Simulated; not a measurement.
# AlBH (doublet): one geometry, many settings at scale of all distances = 1.000, part 2 of 2

Gaussian basis; the settings change from run to run.

### Step 5. MP2 on ROHF/6-31G

in.yaml reads:

```yaml
crystal:
  periodic: [false, false, false]
  atoms:
    - {symbol: B, position_ang: [0.000000, -0.138799, 1.515922]}
    - {symbol: Al, position_ang: [0.000000, 0.096806, -0.547327]}
    - {symbol: H, position_ang: [0.000000, -1.102664, -1.608146]}
basis:
  gaussian: {orbitals: 6-31G}
magnetization: {spin_polarized: false, initial_magnetization: 1}
correlation: {method: mp2, electrons: all}
```

Started as:

```sh
dft run in.yaml --threads 1 --pin off --events-out ev --progress --plain --max-ram 2393MiB
```

Log:

```text
Functional definition: HF
  name "HF"
  cite "Fock, Z. Phys. 61, 126 (1930) doi:10.1007/BF01340294"
  parent pbe
  exchange = exact_x
  correlation = 0
296 factors; integrals over basis functions are off by at most 1.5e-4 eV
mean field evaluation 1: about -7262.7976 eV, gradient 8.8e0 eV
mean field evaluation 2: about -7262.8164 eV, gradient 8.8e0 eV
mean field evaluation 4: about -7263.6606 eV, gradient 1.5e0 eV
mean field evaluation 8: about -7263.6965 eV, gradient 2.7e-1 eV
mean field evaluation 16: about -7263.7049 eV, gradient 2.0e-6 eV
mean field evaluation 32: about -7263.9932 eV, gradient 3.6e-6 eV
mean field evaluation 64: about -7263.7048 eV, gradient 2.9e-2 eV
mean field evaluation 96: about -7263.9931 eV, gradient 6.2e-2 eV
mean field evaluation 128: about -7263.9755 eV, gradient 9.0e-1 eV
mean field evaluation 160: about -7263.8960 eV, gradient 1.1e0 eV
mean field evaluation 192: about -7263.7049 eV, gradient 1.2e-5 eV
mean field -7263.99319738 eV, -266.9468262923 hartree, gradient 2.4e-6 eV, S^2 0.750000; 12 other end points of the search recorded, 0 dependent functions left out
unrestricted determinant -7264.94886222 eV, -266.9819463274 hartree, S^2 1.6629
reference -7263.99319738 eV, -266.9468262923 hartree; 10, 9 occupied and 14, 15 virtual orbitals, 296 factors
second order -2.08372513 eV of doubles, -0.02266751 eV of singles
Total energy: -7266.09959003 eV, -267.0242347943 hartree
```

Run time: 0.57 s. Hardware: 1 thread of Arm Neoverse V1, shared host.

### Step 6. CCSDT on UHF/6-31G

in.yaml: that of step 5 with these lines changed.

```diff
@@ -8,3 +8,4 @@
   gaussian: {orbitals: 6-31G}
-magnetization: {spin_polarized: false, initial_magnetization: 1}
-correlation: {method: mp2, electrons: all}
+magnetization: {spin_polarized: true, initial_magnetization: 1}
+correlation: {method: ccsdt, electrons: outside_noble_gas}
+scf: {lower_state_search: off}
```

The command is unchanged.

Log:

```text
Functional definition: HF
  name "HF"
  cite "Fock, Z. Phys. 61, 126 (1930) doi:10.1007/BF01340294"
  parent pbe
  exchange = exact_x
  correlation = 0
these checks for a lower state are left out or cut short: stability, starts, cluster_reference, orbital_swaps, neighbouring_geometries, increment
510 factors; integrals over basis functions are off by at most 1.5e-7 eV
mean field evaluation 1: about -7262.9041 eV, gradient 6.4e0 eV
mean field evaluation 2: about -7262.9073 eV, gradient 6.4e0 eV
mean field evaluation 4: about -7263.6837 eV, gradient 1.1e0 eV
mean field evaluation 8: about -7263.7014 eV, gradient 2.6e-1 eV
mean field evaluation 16: about -7264.9489 eV, gradient 2.4e-4 eV
mean field -7264.94893930 eV, -266.9819491601 hartree, gradient 2.8e-6 eV, S^2 1.662953; 0 other end points of the search recorded, 0 dependent functions left out
6 core orbitals not correlated: weight in the atoms' cores, before any rotation towards them, 1.000 or more for the frozen orbitals, at most 0.000 for the correlated occupied ones
reference -7264.94893930 eV, -266.9819491601 hartree; 4, 3 occupied and 14, 15 virtual orbitals, 510 factors
second order -1.27451036 eV of doubles, -0.00000000 eV of singles
cycle   1  -1.64515420 eV  change   -3.7e-1 eV  update   7.6e-2
cycle   2  -1.96886302 eV  change   -3.2e-1 eV  update   5.0e-2
cycle   3  -2.05804819 eV  change   -8.9e-2 eV  update   3.3e-2
cycle   4  -2.13881451 eV  change   -8.1e-2 eV  update   2.4e-2
cycle   5  -2.17287685 eV  change   -3.4e-2 eV  update   1.6e-2
cycle   6  -2.19443336 eV  change   -2.2e-2 eV  update   1.1e-2
cycle   7  -2.21174965 eV  change   -1.7e-2 eV  update   8.1e-3
cycle   8  -2.22112772 eV  change   -9.4e-3 eV  update   5.8e-3
cycle   9  -2.22902757 eV  change   -7.9e-3 eV  update   4.4e-3
cycle  10  -2.23252057 eV  change   -3.5e-3 eV  update   3.1e-3
cycle  11  -2.23412157 eV  change   -1.6e-3 eV  update   2.3e-3
cycle  12  -2.23573121 eV  change   -1.6e-3 eV  update   1.8e-3
cycle  13  -2.23619786 eV  change   -4.7e-4 eV  update   1.5e-3
cycle  14  -2.23626443 eV  change   -6.7e-5 eV  update   1.4e-3
cycle  15  -2.23596656 eV  change    3.0e-4 eV  update   1.3e-3
cycle  16  -2.23583073 eV  change    1.4e-4 eV  update   1.3e-3
cycle  17  -2.23581476 eV  change    1.6e-5 eV  update   1.2e-3
cycle  18  -2.23592861 eV  change   -1.1e-4 eV  update   1.2e-3
cycle  19  -2.23612953 eV  change   -2.0e-4 eV  update   1.2e-3
cycle  20  -2.23658027 eV  change   -4.5e-4 eV  update   1.2e-3
cycle  21  -2.23723570 eV  change   -6.6e-4 eV  update   1.1e-3
cycle  22  -2.23840252 eV  change   -1.2e-3 eV  update   1.1e-3
cycle  23  -2.24039805 eV  change   -2.0e-3 eV  update   9.9e-4
cycle  24  -2.24205651 eV  change   -1.7e-3 eV  update   8.8e-4
cycle  25  -2.24354775 eV  change   -1.5e-3 eV  update   7.8e-4
cycle  26  -2.24477575 eV  change   -1.2e-3 eV  update   6.4e-4
cycle  27  -2.24508761 eV  change   -3.1e-4 eV  update   5.0e-4
cycle  28  -2.24516923 eV  change   -8.2e-5 eV  update   3.8e-4
cycle  29  -2.24519318 eV  change   -2.4e-5 eV  update   2.8e-4
cycle  30  -2.24518720 eV  change    6.0e-6 eV  update   1.9e-4
cycle  31  -2.24517700 eV  change    1.0e-5 eV  update   1.5e-4
cycle  32  -2.24516037 eV  change    1.7e-5 eV  update   1.1e-4
cycle  33  -2.24515035 eV  change    1.0e-5 eV  update   8.9e-5
cycle  34  -2.24514237 eV  change    8.0e-6 eV  update   7.1e-5
cycle  35  -2.24512620 eV  change    1.6e-5 eV  update   5.0e-5
cycle  36  -2.24510441 eV  change    2.2e-5 eV  update   3.7e-5
cycle  37  -2.24508365 eV  change    2.1e-5 eV  update   3.0e-5
cycle  38  -2.24506337 eV  change    2.0e-5 eV  update   2.5e-5
cycle  39  -2.24504208 eV  change    2.1e-5 eV  update   2.2e-5
cycle  40  -2.24503447 eV  change    7.6e-6 eV  update   2.0e-5
cycle  41  -2.24503157 eV  change    2.9e-6 eV  update   1.8e-5
cycle  42  -2.24503059 eV  change    9.7e-7 eV  update   1.8e-5
cycle  43  -2.24503361 eV  change   -3.0e-6 eV  update   1.6e-5
cycle  44  -2.24504164 eV  change   -8.0e-6 eV  update   1.5e-5
cycle  45  -2.24506195 eV  change   -2.0e-5 eV  update   1.3e-5
cycle  46  -2.24509218 eV  change   -3.0e-5 eV  update   1.1e-5
cycle  47  -2.24512028 eV  change   -2.8e-5 eV  update   8.7e-6
cycle  48  -2.24514369 eV  change   -2.3e-5 eV  update   6.4e-6
cycle  49  -2.24515507 eV  change   -1.1e-5 eV  update   4.4e-6
cycle  50  -2.24515792 eV  change   -2.8e-6 eV  update   2.8e-6
cycle  51  -2.24515851 eV  change   -5.9e-7 eV  update   1.9e-6
cycle  52  -2.24515801 eV  change    5.0e-7 eV  update   1.3e-6
cycle  53  -2.24515714 eV  change    8.7e-7 eV  update   9.8e-7
cycle  54  -2.24515644 eV  change    7.0e-7 eV  update   7.4e-7
cycle  55  -2.24515546 eV  change    9.8e-7 eV  update   5.4e-7
cycle  56  -2.24515491 eV  change    5.5e-7 eV  update   4.1e-7
Total energy: -7267.19409422 eV, -267.0644570813 hartree
Checks for a lower state left out: stability, starts, cluster_reference, orbital_swaps, neighbouring_geometries, increment
```

Run time: 1.7 s. Hardware: 1 thread of Arm Neoverse V1, shared host.

From the report: ⟨S²⟩ of the determinant 1.663 (pure doublet: 0.75); correlation -2.2452 eV; T1 0.109; largest double amplitude 0.18. The determinant is far from a pure spin state, so its energy mixes those of several spin states (harmless only where they are near-degenerate, as at dissociation).

### Step 7. CASSCF(7,7)/6-31G

in.yaml reads:

```yaml
crystal:
  periodic: [false, false, false]
  atoms:
    - {symbol: B, position_ang: [0.000000, -0.138799, 1.515922]}
    - {symbol: Al, position_ang: [0.000000, 0.096806, -0.547327]}
    - {symbol: H, position_ang: [0.000000, -1.102664, -1.608146]}
basis:
  gaussian: {orbitals: 6-31G}
magnetization: {spin_polarized: false, initial_magnetization: 1}
correlation: {active_space: {window: {electrons: 7, orbitals: 7}, states: [{multiplicity: 2, weights: [0.5, 0.5]}]}}
```

Same command.

Log:

```text
Functional definition: HF
  name "HF"
  cite "Fock, Z. Phys. 61, 126 (1930) doi:10.1007/BF01340294"
  parent pbe
  exchange = exact_x
  correlation = 0
510 factors; integrals over basis functions are off by at most 1.5e-7 eV
mean field evaluation 1: about -7262.8171 eV, gradient 8.8e0 eV
mean field evaluation 2: about -7262.8200 eV, gradient 8.8e0 eV
mean field evaluation 4: about -7263.6612 eV, gradient 1.5e0 eV
mean field evaluation 8: about -7263.7048 eV, gradient 6.4e-2 eV
mean field evaluation 16: about -7263.7307 eV, gradient 2.5e-1 eV
mean field evaluation 32: about -7263.7055 eV, gradient 3.0e-1 eV
mean field evaluation 64: about -7262.5879 eV, gradient 6.4e-2 eV
mean field evaluation 96: about -7263.7050 eV, gradient 2.5e-5 eV
mean field evaluation 128: about -7263.6878 eV, gradient 6.1e-1 eV
mean field -7263.99326060 eV, -266.9468286156 hartree, gradient 1.7e-6 eV, S^2 0.750000; 12 other end points of the search recorded, 0 dependent functions left out
reference -7263.99326060 eV, -266.9468286156 hartree; 10, 9 occupied and 14, 15 virtual orbitals, 510 factors
state -7265.83061845 eV, -267.0143502710 hartree
state -7265.77507732 eV, -267.0123091721 hartree
1 active orbitals were swapped for others, from the solution at -7265.65703826 eV, -267.0079713167 hartree to that at -7265.80284788 eV, -267.0133297216 hartree; typed "places" are swapped only where nearly empty or full, and so, without "given_window_search", are "orbital_numbers", "shells" and a window whose orbitals a file names under [Active]
Total energy: -7265.80284788 eV, -267.0133297216 hartree
```

Run time: 5.5 s. Hardware: 1 thread of Arm Neoverse V1, shared host.

From the report: 1,225 determinants; active occupations (of the averaged states) 1.98, 1.96, 1.65, 0.65, 0.52, 0.21, 0.02.

### Step 8. All runs side by side

Where basis and cores are those of an earlier FCI/6-31G run (-7267.2125 eV), and the state is the same kind, the miss against it is given. † marks a result that the program doubts.

```csv
level,correlated,functions,energy (eV),from FCI (meV),time
BCCD on UHF/STO-3G,outside noble gas,15,-7177.8606,,0.24 s
"NEVPT2(5,4)/6-31G",outside noble gas,24,-7266.2796,932.9,0.27 s
"MRCISD+Q(3,2)/STO-3G †",outside noble gas,15,-7178.1931,,0.51 s
MP2 on ROHF/6-31G,all,24,-7266.0996,,0.57 s
CCSDT on UHF/6-31G,outside noble gas,24,-7267.1941,18.4,1.7 s
"CASSCF(7,7)/6-31G (mean of several states)",,24,-7265.8028,,5.5 s
```

### Step 9. What came out

This closing draws on all 2 parts.

| quantity | value |
| --- | --- |
| runs | 6 |
| quickest | BCCD on UHF/STO-3G, 0.24 s |
| slowest | CASSCF(7,7)/6-31G (mean of several states), 5.5 s |

**Reading.** Total energies in different bases, with other cores or another treatment of relativity can't be set against each other. CASSCF(7,7)/6-31G (mean of several states) took 23 times as long as BCCD on UHF/STO-3G; the jobs differ in more than the method. Among the correlated runs with a miss given, it spans +18 to +933 meV.
